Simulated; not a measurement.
# C2H2F2 (vinylidene fluoride), step by step

We compute a geometry optimisation (singlet C2H2F2, r2SCAN0-D4/def2-SV(P)), then vibrational wavenumbers (singlet C2H2F2, r2SCAN0-D4/def2-SV(P)), then a single-point energy (singlet C2H2F2, MP2/6-31G*), then the energy (doublet [C2H2F2]+, UMP2/6-31G*), then a structure relaxation (doublet [C2H2F2]+, U-r2SCAN0-D4/def2-SV(P)) of C2H2F2. 

Program for the calculation: unnamed code.

**Experimental background.**

From NIST CCCBDB, for the gas: dipole moment 1.38 D.

The results are compared with them further down.

## 1. The system as given

C2H2F2 has 6 atoms, charge 0, and is taken as a singlet. SMILES: `C=C(F)F`. All atoms were displaced at random from a relaxed shape. The run starts from this shape.

Bond lengths: C1–C2 1.443 Å, C2–F3 1.271 Å, C2–F4 1.260 Å, C1–H5 1.101 Å, C1–H6 1.053 Å. Angles: C1–C2–F3 126.9°, C1–C2–F4 119.5°, F3–C2–F4 111.1°, C2–C1–H5 119.9°, C2–C1–H6 110.9°, H5–C1–H6 127.9°.

## 2. A geometry optimisation at r2SCAN0-D4/def2-SV(P) (run 1)

Input file job.yaml:

```yaml
crystal:
  periodic: [false, false, false]
  atoms:
    - {symbol: C, position_ang: [-0.153903, 0.475388, -0.630242]}
    - {symbol: C, position_ang: [-0.015799, -0.467366, 0.453052]}
    - {symbol: F, position_ang: [-0.402447, -0.311125, 1.654169]}
    - {symbol: F, position_ang: [0.843053, -1.385236, 0.369802]}
    - {symbol: H, position_ang: [0.454755, 0.359659, -1.540308]}
    - {symbol: H, position_ang: [-0.711010, 1.316618, -0.327366]}
basis:
  gaussian:
    orbitals: def2-SV_P_.json
relax: {}
hamiltonian:
  xc: {name: r2SCAN0}
  dispersion: d4
magnetization:
  spin_polarized: false
  initial_magnetization: 0
```

The basis set def2-SV(P) is read from a file made from the Basis Set Exchange's data (not shown).

Run with:

```sh
$ dft run job.yaml --threads 1 --pin off --max-ram 2610MiB --events-out events.jsonl --progress --plain --runs-dir runs
```

Output:

```text
Warning: RAYON_NUM_THREADS=1 ignored (pool sized by the plan → 1); use --threads N
The last accepted step is kept in runs//last_step.txt (removed where the run ends without a failure and the disk answers)
[... 53 lines left out ...]
Total energy: -7528.88943286 eV, -276.6815833932 hartree
[... 6 lines left out ...]
Dipole moment:    -0.031217     0.143121    -0.160188 e Å
```

Run time: 16 s. Hardware: 1 thread of Arm Neoverse V2, shared host; peak memory 0.12 GiB.

The path in brief:

```csv
step,energy from the first frame kept (eV),largest force (eV/Å)
1,0.0000,7.8742
2,-0.6029,2.2327
3,-0.7031,0.9321
4,-0.7204,0.5492
5,-0.7264,0.0622
6,-0.7265,0.0101
```

After the run. Bond lengths: C1–C2 1.320 Å, C2–F3 1.305 Å, C2–F4 1.305 Å, C1–H5 1.087 Å, C1–H6 1.087 Å. Angles: C1–C2–F3 125.0°, C1–C2–F4 125.1°, F3–C2–F4 109.9°, C2–C1–H5 119.6°, C2–C1–H6 119.6°, H5–C1–H6 120.7°.

## 3. The harmonic vibrations at r2SCAN0-D4/def2-SV(P) (run 2)

Input file input.yaml:

```yaml
crystal:
  periodic: [false, false, false]
  atoms:
    - {symbol: C, position_ang: [-0.102673, 0.479770, -0.542659]}
    - {symbol: C, position_ang: [0.087254, -0.390629, 0.431393]}
    - {symbol: F, position_ang: [-0.452269, -0.317407, 1.617931]}
    - {symbol: F, position_ang: [0.842448, -1.452495, 0.351303]}
    - {symbol: H, position_ang: [0.392392, 0.332525, -1.499520]}
    - {symbol: H, position_ang: [-0.752504, 1.336173, -0.379341]}
basis:
  gaussian: {orbitals: def2-SV_P_.json}
hamiltonian: {xc: {name: r2SCAN0}, dispersion: d4}
phonons: {}
```

The basis set def2-SV(P) is read from a file made from the Basis Set Exchange's data (not shown).

Run with:

```sh
$ dft run input.yaml --threads 1 --pin off --max-ram 2610MiB --events-out events.jsonl --progress --plain --runs-dir runs
```

Output:

```text
Warning: RAYON_NUM_THREADS=1 ignored (pool sized by the plan → 1); use --threads N
[... 204 lines left out ...]
Total energy: -7528.88939205 eV, -276.6815818933 hartree
[... 6 lines left out ...]
Dipole moment:    -0.031217     0.143121    -0.160189 e Å
Vibrations: 449.31 576.76 662.21 740.97 833.42 982.55 987.63 1407.89 1421.31 1850.58 3249.00 3352.60 cm⁻¹, zero-point energy 1.023752 eV
```

Wall time 55 s (1 thread of Arm Neoverse V2, shared host); peak memory 0.12 GiB.

## 4. The energy at MP2/6-31G(d) (Cartesian functions) (run 3)

Input file molecule.yaml:

```yaml
crystal:
  periodic: [false, false, false]
  atoms:
    - symbol: C
      position_ang: [-0.102673, 0.479770, -0.542659]
    - symbol: C
      position_ang: [0.087254, -0.390629, 0.431393]
    - symbol: F
      position_ang: [-0.452269, -0.317407, 1.617931]
    - symbol: F
      position_ang: [0.842448, -1.452495, 0.351303]
    - symbol: H
      position_ang: [0.392392, 0.332525, -1.499520]
    - symbol: H
      position_ang: [-0.752504, 1.336173, -0.379341]
basis:
  gaussian:
    orbitals: "6-31G*"
total_charge: 0
correlation:
  method: mp2
output:
  orbitals: {seedname: orbitals}
```

Run with:

```sh
$ dft run molecule.yaml --threads 1 --pin off --max-ram 2610MiB --events-out events.jsonl --progress --plain --runs-dir runs
```

Output:

```text
Warning: RAYON_NUM_THREADS=1 ignored (pool sized by the plan → 1); use --threads N
Functional definition: HF
  name "HF"
  exchange = exact_x
  correlation = 0
604 factors; integrals over basis functions are off by at most 7.9e-4 eV
mean field evaluation 1: about -7500.8081 eV, gradient 3.3e1 eV
mean field evaluation 2: about -7500.8187 eV, gradient 3.3e1 eV
mean field evaluation 4: about -7503.2131 eV, gradient 2.7e0 eV
mean field evaluation 8: about -7503.2463 eV, gradient 9.3e-2 eV
mean field -7503.24640558 eV, -275.7392195219 hartree, gradient 4.4e-6 eV, S^2 0.000000; 0 other end points of the search recorded, 0 dependent functions left out
4 core orbitals not correlated: weight in the atoms' cores, before any rotation towards them, 1.000 or more for the frozen orbitals, at most 0.000 for the correlated occupied ones
reference -7503.24640558 eV, -275.7392195219 hartree; 12, 12 occupied and 48, 48 virtual orbitals, 604 factors
second order -16.02171732 eV of doubles, -0.00000000 eV of singles
Total energy: -7519.26812290 eV, -276.3280067734 hartree
```

Run time: 0.42 s. Hardware: 1 thread of Arm Neoverse V2, shared host; peak memory 0.085 GiB.

## 5. The doublet cation: the energy at UMP2/6-31G(d) (Cartesian functions) (run 4)

Input file job.yaml:

```yaml
crystal:
  periodic: [false, false, false]
  atoms:
    - {symbol: C, position_ang: [-0.102673, 0.479770, -0.542659]}
    - {symbol: C, position_ang: [0.087254, -0.390629, 0.431393]}
    - {symbol: F, position_ang: [-0.452269, -0.317407, 1.617931]}
    - {symbol: F, position_ang: [0.842448, -1.452495, 0.351303]}
    - {symbol: H, position_ang: [0.392392, 0.332525, -1.499520]}
    - {symbol: H, position_ang: [-0.752504, 1.336173, -0.379341]}
basis:
  gaussian: {orbitals: "6-31G*"}
correlation: {method: mp2}
total_charge: 1
magnetization: {spin_polarized: true, initial_magnetization: 1}
```

Run with:

```sh
$ dft run job.yaml --threads 1 --pin off --max-ram 2610MiB --events-out events.jsonl --progress --plain --runs-dir runs
```

Output:

```text
Warning: RAYON_NUM_THREADS=1 ignored (pool sized by the plan → 1); use --threads N
Functional definition: HF
  name "HF"
  exchange = exact_x
  correlation = 0
604 factors; integrals over basis functions are off by at most 7.9e-4 eV
mean field evaluation 1: about -7490.1515 eV, gradient 3.3e1 eV
mean field evaluation 2: about -7490.1620 eV, gradient 3.3e1 eV
mean field evaluation 4: about -7494.0084 eV, gradient 2.3e0 eV
mean field evaluation 8: about -7494.0567 eV, gradient 2.2e-3 eV
mean field -7494.05666839 eV, -275.4015029092 hartree, gradient 7.4e-6 eV, S^2 0.755144; 0 other end points of the search recorded, 0 dependent functions left out
4 core orbitals not correlated: weight in the atoms' cores, before any rotation towards them, 1.000 or more for the frozen orbitals, at most 0.000 for the correlated occupied ones
reference -7494.05666839 eV, -275.4015029092 hartree; 12, 11 occupied and 48, 49 virtual orbitals, 604 factors
second order -15.18749454 eV of doubles, -0.00000000 eV of singles
Total energy: -7509.24416293 eV, -275.9596330390 hartree
```

It took 0.57 s on 1 thread of Arm Neoverse V2, shared host; peak memory 0.1 GiB.

## 6. The doublet cation: a geometry optimisation at U-r2SCAN0-D4/def2-SV(P) (run 5)

input.yaml, as its differences from that of step 3:

```diff
@@ -11,3 +11,5 @@
   gaussian: {orbitals: def2-SV_P_.json}
+total_charge: 1
+magnetization: {spin_polarized: true, initial_magnetization: 1}
 hamiltonian: {xc: {name: r2SCAN0}, dispersion: d4}
-phonons: {}
+relax: {}
```

The basis set def2-SV(P) is read from a file made from the Basis Set Exchange's data (not shown).

Run with:

```sh
$ dft run input.yaml --threads 1 --pin off --max-ram 2610MiB --events-out events.jsonl --progress --plain --runs-dir runs
```

Output:

```text
Warning: RAYON_NUM_THREADS=1 ignored (pool sized by the plan → 1); use --threads N
The last accepted step is kept in runs//last_step.txt (removed where the run ends without a failure and the disk answers)
[... 66 lines left out ...]
Total energy: -7518.95020660 eV, -276.3163235652 hartree
[... 6 lines left out ...]
Dipole moment:    -0.102946     0.471793    -0.527982 e Å
```

Wall time 36 s (1 thread of Arm Neoverse V2, shared host); peak memory 0.17 GiB.

Steps, from the record of the run:

```csv
step,energy from the first frame kept (eV),largest force (eV/Å)
1,0.0000,8.9588
2,-0.3521,3.4340
3,-0.4163,0.3874
4,-0.4196,0.0563
5,-0.4198,0.0156
6,-0.4198,0.0156
7,-0.4198,0.0138
8,-0.4198,0.0001
```

After the run. Bond lengths: C1–C2 1.413 Å, C2–F3 1.247 Å, C2–F4 1.247 Å, C1–H5 1.093 Å, C1–H6 1.093 Å. Angles: C1–C2–F3 122.3°, C1–C2–F4 122.3°, F3–C2–F4 115.5°, C2–C1–H5 119.0°, C2–C1–H6 119.0°, H5–C1–H6 121.9°.

## 7. What came out

| quantity | value |
| --- | --- |
| run 1, r2SCAN0-D4/def2-SV(P): total energy at the end | -276.68158 Eh |
| run 1, r2SCAN0-D4/def2-SV(P): dipole moment | 1.04 D |
| run 1, r2SCAN0-D4/def2-SV(P): dispersion energy | -1.80 kJ/mol |
| run 2, r2SCAN0-D4/def2-SV(P): largest force on an atom | 0.010 eV/Å |
| run 2, r2SCAN0-D4/def2-SV(P): lowest harmonic wavenumber | 449 cm⁻¹ |
| run 2, r2SCAN0-D4/def2-SV(P): highest harmonic wavenumber | 3353 cm⁻¹ |
| run 2, r2SCAN0-D4/def2-SV(P): zero-point energy | 98.8 kJ/mol |
| run 3, MP2/6-31G*: total energy | -276.32801 Eh |
| run 3, MP2/6-31G*: HOMO energy (Hartree–Fock orbitals) | -10.40 eV |
| run 3, MP2/6-31G*: LUMO energy (Hartree–Fock orbitals) | 5.36 eV |
| run 3, MP2/6-31G*: HOMO–LUMO gap (Hartree–Fock orbitals) | 15.76 eV |
| run 3, MP2/6-31G*: correlation energy (4 core orbitals frozen) | -588.8 mEh |
| doublet cation, run 4: total energy | -275.95963 Eh |
| doublet cation, run 4: correlation energy (4 core orbitals frozen) | -558.1 mEh |
| doublet cation, run 4: ⟨S²⟩ of the reference determinant | 0.755 |
| doublet cation, run 5: total energy at the end | -276.31632 Eh |
| doublet cation, run 5: dispersion energy | -1.44 kJ/mol |
| doublet cation, run 5: ⟨S²⟩ | 0.754 |
| vertical ionisation energy (to the doublet cation), MP2/6-31G* | 10.024 eV |
| adiabatic ionisation energy (to the doublet cation, no zero-point term), r2SCAN0-D4/def2-SV(P) | 9.939 eV |

**Reading.** At MP2/6-31G*: removing an electron at fixed nuclei costs 10.02 eV (231 kcal/mol). At r2SCAN0-D4/def2-SV(P): the adiabatic ionisation energy (to the doublet cation, no zero-point term) is 9.94 eV (229 kcal/mol). The optimisation (run 1, r2SCAN0-D4/def2-SV(P)) took 5 steps and changed the energy by -0.727 eV. All 12 modes (run 2, r2SCAN0-D4/def2-SV(P)) are real, so the shape is a minimum at this level. Mulliken charges (run 2, r2SCAN0-D4/def2-SV(P)) run from -0.46 on C1 to +0.47 on C2. At r2SCAN0-D4/def2-SV(P): The measured dipole moment is 1.38 D (NIST CCCBDB); the computed value is 0.34 D (24 %) too low.
